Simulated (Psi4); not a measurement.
**C2H3ClO (acetyl chloride): a chain of runs**

Aim: a geometry optimisation (BLYP/6-31G*), then vibrational wavenumbers, then the vertical excitations (TDA-BLYP/6-31G*) of C2H3ClO (acetyl chloride). 

Program for the calculation: Psi4 1.11.

**Measured values to compare with.**

NIST CCCBDB quotes, for the gas: dipole moment 2.72 D.

The runs below are set against these values where they give the same quantity.

## (1) Starting point

The species is C2H3ClO (7 atoms), meant as a singlet with charge 0. SMILES: `CC(=O)Cl`. The shape is that of a PBE0-D4/def2-TZVP optimisation. The run starts from this shape.

Bond lengths: C1–C2 1.491 Å, C2–O3 1.179 Å, C2–Cl4 1.794 Å, C1–H5 1.089 Å, C1–H6 1.091 Å, C1–H7 1.091 Å. Angles: C1–C2–O3 127.8°, C1–C2–Cl4 111.8°, O3–C2–Cl4 120.4°, C2–C1–H5 109.4°, C2–C1–H6 109.4°, C2–C1–H7 109.4°, H5–C1–H6 110.6°, H5–C1–H7 110.6°, H6–C1–H7 107.3°.

## (2) A structure relaxation at BLYP/6-31G(d) (density fitting, Cartesian functions) (run 1)

Contents of job.py:

```python
import psi4

psi4.set_memory('1600 MB')
psi4.set_num_threads(1)
psi4.core.set_output_file('output.dat', False)

molecule = psi4.geometry("""
C      0.27346227     1.26001269     0.20541323
C      0.03265447    -1.54188424     0.04072360
O      1.28792394    -3.08191654     1.04887359
Cl    -2.52673390    -2.46953189    -1.97859994
H      1.83927044     1.74091019     1.45019473
H     -1.48993567     2.05974478     0.91472193
H      0.58337735     2.03268391    -1.68134602
units bohr
""")

options = {'geom_maxiter': 60}
psi4.set_options(options)

result, w = psi4.optimize("blyp/6-31G*", molecule=molecule, return_wfn=True)
print(f'total energy {result:.8f} hartree = {result * 27.211386:.5f} eV')
print(molecule.to_string(dtype='xyz', units='Angstrom'))
for k, v in sorted(psi4.core.scalar_variables().items()):
    print(f'{k:45s} {v:18.10f}')
```

On the command line:

```bash
python job.py
```

output.dat:

```text
gradient() will perform analytic gradient computation.

   => Loading Basis Set <=

    Name: 6-31G*
    Role: ORBITAL
    Keyword: BASIS

         ---------------------------------------------------------
                                   SCF
                              RKS Reference
                        1 Threads,   1525 MiB Core
         ---------------------------------------------------------

  ==> Geometry <==

    Molecular point group: c1
    Full point group: C1

    Geometry (in Bohr), charge = 0, multiplicity = 1:

       Center              X                  Y                   Z               Mass
    ------------   -----------------  -----------------  -----------------  -----------------
         C            1.083124704710     2.967409417174     0.830774035660    12.000000000000
         C            0.842316904710     0.165512487174     0.666084405660    12.000000000000
         O            2.097586374710    -1.374519812826     1.674234395660    15.994914619570
         CL          -1.717071465290    -0.762135162826    -1.353239134340    34.968852682000
         H            2.648932874710     3.448306917174     2.075555535660     1.007825032230
         H           -0.680273235290     3.767141507174     1.540082735660     1.007825032230
         H            1.393039784710     3.740080637174    -1.055985214340     1.007825032230

  Running in c1 symmetry.

  Rotational constants: A =      0.34187  B =      0.16617  C =      0.11418 [cm^-1]
  Rotational constants: A =  10249.01138  B =   4981.64568  C =   3422.98383 [MHz]
  Nuclear repulsion =  149.658224912953017

  Charge       = 0
  Multiplicity = 1
  Electrons    = 40
  Nalpha       = 20
  Nbeta        = 20

  ==> Algorithm <==

  SCF Algorithm Type is DF.
  DIIS enabled.
  MOM disabled.
  Fractional occupation disabled.
  Guess Type is SAD.
  Energy threshold   = 1.00e-08
  Density threshold  = 1.00e-08
  Integral threshold = 1.00e-12

  ==> Primary Basis <==

  Basis Set: 6-31G*
    Blend: 6-31G*
    Number of shells: 32
    Number of basis functions: 70
    Number of Cartesian functions: 70
    Spherical Harmonics?: false
    Max angular momentum: 2

  ==> DFT Potential <==

   => LibXC <=

    Version 7.1.2

   => Composite Functional: BLYP <=

    BLYP GGA Exchange-Correlation Functional

    Deriv               =              1
    GGA                 =           TRUE
    Meta                =          FALSE

    Exchange Hybrid     =          FALSE
    MP2 Hybrid          =          FALSE

   => Exchange Functionals <=

    1.0000     XC_GGA_X_B88

   => Correlation Functionals <=

    1.0000     XC_GGA_C_LYP

   => LibXC Density Thresholds  <==

    XC_GGA_C_LYP:  1.00E-14
    XC_GGA_X_B88:  1.00E-15

   => Molecular Quadrature <=

    Radial Scheme          =       TREUTLER
    Pruning Scheme         =           NONE
    Nuclear Scheme         =       TREUTLER

    Blocking Scheme        =         OCTREE
    BS radius alpha        =              1
    Pruning alpha          =              1
    Radial Points          =             75
    Spherical Points       =            302
    Total Points           =         149000
    Total Blocks           =           1195
    Max Points             =            256
    Max Functions          =             69
    Weights Tolerance      =       1.00E-15

   => Loading Basis Set <=

    Name: (6-31G* AUX)
    Role: JKFIT
    Keyword: DF_BASIS_SCF

  ==> Integral Setup <==

  DFHelper Memory: AOs need 0.019 GiB; user supplied 0.859 GiB.
  SCF_SUBTYPE=INCORE selected. In-core MEM_DF algorithm will be used.
  Using in-core AOs.

  ==> MemDFJK: Density-Fitted J/K Matrices <==

    J tasked:                   Yes
    K tasked:                    No
    wK tasked:                   No
    Memory [MiB]:               879
    Algorithm:                 Core
    Schwarz Cutoff:           1E-12
    Mask sparsity (%):       0.5306
    Fitting Condition:        1E-10

   => Auxiliary Basis Set <=

  Basis Set: (6-31G* AUX)
    Blend: CC-PVDZ-JKFIT
    Number of shells: 135
    Number of basis functions: 448
    Number of Cartesian functions: 448
    Spherical Harmonics?: false
    Max angular momentum: 3

  Cached 100.0% of DFT collocation blocks in 0.259 [GiB].

  Minimum eigenvalue in the overlap matrix is 4.8854242147E-03.
  Reciprocal condition number of the overlap matrix is 7.4918067792E-04.
    Using symmetric orthogonalization.

  ==> Pre-Iterations <==

  SCF Guess: Superposition of Atomic Densities via on-the-fly atomic UHF (no occupation information).

   -------------------------
    Irrep   Nso     Nmo
   -------------------------
     A         70      70
   -------------------------
    Total      70      70
   -------------------------

  ==> Iterations <==

                           Total Energy        Delta E     RMS |[F,P]|

[... 3 lines left out ...]
   @DF-RKS iter   3:  -613.25838369107146   -1.22487e+00   7.10454e-03 DIIS/ADIIS
[... 4 lines left out ...]
   @DF-RKS iter   8:  -613.37826082226377   -1.40640e-05   1.43918e-05 DIIS
[... 4 lines left out ...]
   @DF-RKS iter  13:  -613.37826125691390    1.13687e-13   1.53506e-09 DIIS
[... 39 lines left out ...]
    One-Electron Energy =               -1140.2094162904511450
[... 4 lines left out ...]
    Total Energy =                       -613.3782612569139019
[... 144 lines left out ...]
	                                 ==> Convergence Check <==
[... 152 lines left out ...]
                           Total Energy        Delta E     RMS |[F,P]|
[... 5 lines left out ...]
   @DF-RKS iter   4:  -613.38121029325418   -1.54876e-04   5.89836e-05 DIIS
[... 4 lines left out ...]
   @DF-RKS iter   9:  -613.38122028483031   -2.78533e-11   2.15152e-08 DIIS
[... 18 lines left out ...]
    Nuclear Repulsion Energy =            146.4981004162359568
[... 4 lines left out ...]
    VV10 Nonlocal Energy =                  0.0000000000000000
[... 62 lines left out ...]
    Weights Tolerance      =       1.00E-15
[... 136 lines left out ...]
    Weights Tolerance      =       1.00E-15
[... 24 lines left out ...]
   @DF-RKS iter   3:  -613.38136804513863   -7.85535e-04   6.65944e-05 DIIS
[... 4 lines left out ...]
   @DF-RKS iter   8:  -613.38137872687173   -4.02451e-11   4.67745e-08 DIIS
[... 18 lines left out ...]
    Nuclear Repulsion Energy =            146.0498127763393654
[... 4 lines left out ...]
    VV10 Nonlocal Energy =                  0.0000000000000000
[... 62 lines left out ...]
    Weights Tolerance      =       1.00E-15
[... 136 lines left out ...]
    Weights Tolerance      =       1.00E-15
[... 24 lines left out ...]
   @DF-RKS iter   3:  -613.38138088000926   -1.16615e-03   8.33973e-05 DIIS
[... 4 lines left out ...]
   @DF-RKS iter   8:  -613.38139766917789   -7.57154e-11   5.75178e-08 DIIS
[... 18 lines left out ...]
    Nuclear Repulsion Energy =            145.8191958634826051
[... 4 lines left out ...]
    VV10 Nonlocal Energy =                  0.0000000000000000
[... 62 lines left out ...]
    Weights Tolerance      =       1.00E-15
[... 136 lines left out ...]
    Weights Tolerance      =       1.00E-15
[... 24 lines left out ...]
   @DF-RKS iter   3:  -613.38119666504394   -2.57800e-03   1.18575e-04 DIIS/ADIIS
[... 4 lines left out ...]
   @DF-RKS iter   8:  -613.38123033948705   -3.26736e-10   9.65779e-08 DIIS
[... 18 lines left out ...]
    Nuclear Repulsion Energy =            145.5338915785607128
[... 4 lines left out ...]
    VV10 Nonlocal Energy =                  0.0000000000000000
[... 62 lines left out ...]
    Weights Tolerance      =       1.00E-15
[... 136 lines left out ...]
    Weights Tolerance      =       1.00E-15
[... 24 lines left out ...]
   @DF-RKS iter   3:  -613.38142445000619   -1.46329e-03   1.09685e-04 DIIS/ADIIS
[... 4 lines left out ...]
   @DF-RKS iter   8:  -613.38145256392852   -1.19030e-10   5.39489e-08 DIIS
[... 18 lines left out ...]
    Nuclear Repulsion Energy =            145.6534249384512236
[... 4 lines left out ...]
    VV10 Nonlocal Energy =                  0.0000000000000000
[... 62 lines left out ...]
    Weights Tolerance      =       1.00E-15
[... 136 lines left out ...]
    Weights Tolerance      =       1.00E-15
[... 24 lines left out ...]
   @DF-RKS iter   3:  -613.38145489840110   -1.72548e-05   9.98702e-06 DIIS
[... 4 lines left out ...]
   @DF-RKS iter   8:  -613.38145514585074   -9.09495e-13   6.57080e-09 DIIS
[... 39 lines left out ...]
    One-Electron Energy =               -1132.4098557083507330
[... 4 lines left out ...]
    Total Energy =                       -613.3814551458507367
[... 1 line left out ...]
Computation Completed

Properties will be evaluated at   0.000000,   0.000000,   0.000000 [a0]

Properties computed using the SCF density matrix

 Multipole Moments:

 ------------------------------------------------------------------------------------
     Multipole            Electronic (a.u.)      Nuclear  (a.u.)        Total (a.u.)
 ------------------------------------------------------------------------------------

 L = 1.  Multiply by 2.5417464519 to convert [e a0] to [Debye]
 Dipole X            :         -2.3864111            2.5896862            0.2032750
 Dipole Y            :         -4.7980778            5.9126219            1.1145441
 Dipole Z            :         -1.8487427            1.9991775            0.1504348
 Magnitude           :                                                    1.1428735

 ------------------------------------------------------------------------------------

	total time  =          3 seconds =       0.05 minutes

         ------------------------------------------------------------
                                   SCF GRAD
         ------------------------------------------------------------

  ==> Geometry <==

    Molecular point group: c1
    Full point group: C1

    Geometry (in Bohr), charge = 0, multiplicity = 1:

       Center              X                  Y                   Z               Mass
    ------------   -----------------  -----------------  -----------------  -----------------
         C            1.119021712065     3.025367586395     0.859421179251    12.000000000000
         C            0.896434524934     0.179490373597     0.710262873561    12.000000000000
         O            2.162627436183    -1.393481108932     1.731571431806    15.994914619570
         CL          -1.780837095400    -0.784041978444    -1.406976937907    34.968852682000
         H            2.699745449762     3.522997840230     2.112722284839     1.007825032230
         H           -0.659768971031     3.831662205666     1.579687946241     1.007825032230
         H            1.430183408326     3.805376589904    -1.045300524389     1.007825032230

  Nuclear repulsion =  145.708858096553030

   => Molecular Quadrature <=

    Radial Scheme          =       TREUTLER
    Pruning Scheme         =           NONE
    Nuclear Scheme         =       TREUTLER

    Blocking Scheme        =         OCTREE
    BS radius alpha        =              1
    Pruning alpha          =              1
    Radial Points          =             75
    Spherical Points       =            302
    Total Points           =         149107
    Total Blocks           =           1198
    Max Points             =            254
    Max Functions          =             69
    Weights Tolerance      =       1.00E-15

  -Total Gradient:
     Atom            X                  Y                   Z
    ------   -----------------  -----------------  -----------------
       1       -0.000009902126     0.000053988826     0.000013244206
       2        0.000030698155     0.000079385291    -0.000007858047
       3        0.000014913806    -0.000024281752     0.000021907415
       4       -0.000010089283    -0.000029352223     0.000000750856
       5       -0.000006247376    -0.000009136336    -0.000006118356
       6        0.000011506828    -0.000012768520    -0.000006574942
       7        0.000001316980    -0.000016106923     0.000009827888

	total time  =          1 seconds =       0.02 minutes

    			-----------------------------------------

    			 OPTKING 3.0: for geometry optimizations

    			        with contributions from

    			-----------------------------------------

	                            ===> Fragment 1 <==

	 Z (Atomic Numbers)          Masses                          Geom
	       6.000000            12.000000          1.11902171  3.02536759  0.85942118
	       6.000000            12.000000          0.89643452  0.17949037  0.71026287
	       8.000000            15.994915          2.16262744 -1.39348111  1.73157143
	      17.000000            34.968853         -1.78083710 -0.78404198 -1.40697694
	       1.000000             1.007825          2.69974545  3.52299784  2.11272228
	       1.000000             1.007825         -0.65976897  3.83166221  1.57968795
	       1.000000             1.007825          1.43018341  3.80537659 -1.04530052

	 - Coordinate -           - BOHR/RAD -       - ANG/DEG -
	 R(1,2)           =         2.858463           1.512633
	 R(1,5)           =         2.077760           1.099503
	 R(1,6)           =         2.081584           1.101527
[... 17 lines of this table left out ...]
	 D(4,2,1,7)       =        -1.028807         -58.946292

	        --- Internal Coordinate Step in ANG or DEG, aJ/ANG or AJ/DEG ---
	-------------------------------------------------------------------------------
	           Coordinate      Previous         Force          Change          New
	           ----------      --------        ------          ------        ------
	               R(1,2)       1.51263        0.00010        0.00002       1.51265
	               R(1,5)       1.09950        0.00012        0.00002       1.09952
	               R(1,6)       1.10153        0.00016        0.00003       1.10156
[... 17 lines of this table left out ...]
	           D(4,2,1,7)     -58.94629        0.00000        0.01819     -58.92811
	-------------------------------------------------------------------------------

	                                 ==> Convergence Check <==

	Measures of convergence in internal coordinates in au.

	Criteria marked as inactive (o), active & met (*), and active & unmet ( ).

	----------------------------------------------------------------------------------------------
	   Step    Total Energy     Delta E     Max Force     RMS Force      Max Disp      RMS Disp
	----------------------------------------------------------------------------------------------
	  Convergence Criteria     1.00e-06 *    3.00e-04 *             o    1.20e-03 *             o
	----------------------------------------------------------------------------------------------
	     7    -613.38145515   -2.58e-06      3.61e-05 *    1.80e-05 o    3.17e-04 *    1.43e-04 o  ~
	----------------------------------------------------------------------------------------------

Next Geometry in Ang
	Fragment 1 (Ang)

	    C   0.5921581226   1.6008754543   0.4547850590
	    C   0.4743109735   0.0948825135   0.3759056703
	    O   1.1443795293  -0.7374378038   0.9163948541
	   Cl  -0.9422343144  -0.4147805909  -0.7446397226
	    H   1.4286972249   1.8643738549   1.1178994969
	    H  -0.3490867013   2.0276549461   0.8360245240
	    H   0.7566729522   2.0137108862  -0.5531707131

    Final optimized geometry and variables:
    Molecular point group: c1
    Full point group: C1

    Geometry (in Bohr), charge = 0, multiplicity = 1:

    C            1.119021712065     3.025367586395     0.859421179251
    C            0.896434524934     0.179490373597     0.710262873561
    O            2.162627436183    -1.393481108932     1.731571431806
    CL          -1.780837095400    -0.784041978444    -1.406976937907
    H            2.699745449762     3.522997840230     2.112722284839
    H           -0.659768971031     3.831662205666     1.579687946241
    H            1.430183408326     3.805376589904    -1.045300524389

[set-up sections that repeat, and orbital energies of the middle runs, are left out above]
```

On the terminal:

```text
Some dependencies such as QCElemental have not yet finished migration to pydantic v2. If issues are encountered please downgrade pydantic or upgrade QCElemental as appropriate
	Energy has increased in a minimization.
	Energy ratio indicates iffy step.
	Intrafrag trust radius decreased to   0.25.
	Previous geometry is closer to target in internal coordinates, so using that one.

	Best geometry has RMS(Delta(q)) = 1.91e-04

Optimizer: Optimization complete!
total energy -613.38145515 hartree = -16690.95954 eV
7
0 1 C2ClH3O
C                     0.592160788270     1.600955580620     0.454786102427
C                     0.474372721453     0.094982215242     0.375854926274
O                     1.144413154398    -0.737398446346     0.916308140359
Cl                   -0.942378406801    -0.414897147201    -0.744540131479
H                     1.428643766624     1.864290170289     1.118004485611
H                    -0.349134703777     2.027628318224     0.835934861121
H                     0.756820466765     2.013718569394    -0.553149215808

CURRENT ENERGY                                   -613.3814551459
CURRENT REFERENCE ENERGY                         -613.3814551459
DD SOLVATION ENERGY                                 0.0000000000
DFT FUNCTIONAL TOTAL ENERGY                      -613.3814551459
DFT TOTAL ENERGY                                 -613.3814551459
DFT VV10 ENERGY                                     0.0000000000
DFT XC ENERGY                                     -48.6532518027
GRID ELECTRONS ALPHA                               20.0000141030
GRID ELECTRONS BETA                                20.0000141030
GRID ELECTRONS TOTAL                               40.0000282059
NUCLEAR REPULSION ENERGY                          145.7088580966
ONE-ELECTRON ENERGY                             -1132.4098557084
OPTIMIZATION ITERATIONS                             7.0000000000
PCM POLARIZATION ENERGY                             0.0000000000
PE ENERGY                                           0.0000000000
SCF ITERATION ENERGY                             -613.3814551459
SCF ITERATIONS                                      8.0000000000
SCF TOTAL ENERGY                                 -613.3814551459
TWO-ELECTRON ENERGY                               421.9727942686
XC GRID RADIAL POINTS                              75.0000000000
XC GRID SPHERICAL POINTS                          302.0000000000
XC GRID TOTAL POINTS                           149107.0000000000
```

Run time: 37 s. Hardware: 1 thread of Intel Xeon Platinum 8259CL at 2.50GHz (Skylake/Cascade Lake), shared host; peak memory 0.53 GiB.

Steps, from the record of the run:

```
step  energy from the first frame kept (eV)  largest force (eV/Å)
   0                                 0.0000                2.3654
   1                                -0.0805                0.4345
   2                                -0.0848                0.3198
   3                                -0.0853                0.2188
   4                                -0.0808                0.4497
   5                                -0.0868                0.0431
   6                                -0.0869                0.0044
```

After the run. Bond lengths: C1–C2 1.513 Å, C2–O3 1.197 Å, C2–Cl4 1.877 Å, C1–H5 1.100 Å, C1–H6 1.102 Å, C1–H7 1.102 Å. Angles: C1–C2–O3 128.7°, C1–C2–Cl4 111.1°, O3–C2–Cl4 120.2°, C2–C1–H5 109.2°, C2–C1–H6 109.7°, C2–C1–H7 109.7°, H5–C1–H6 110.4°, H5–C1–H7 110.4°, H6–C1–H7 107.4°.

(Continued in part 2 of 2.)
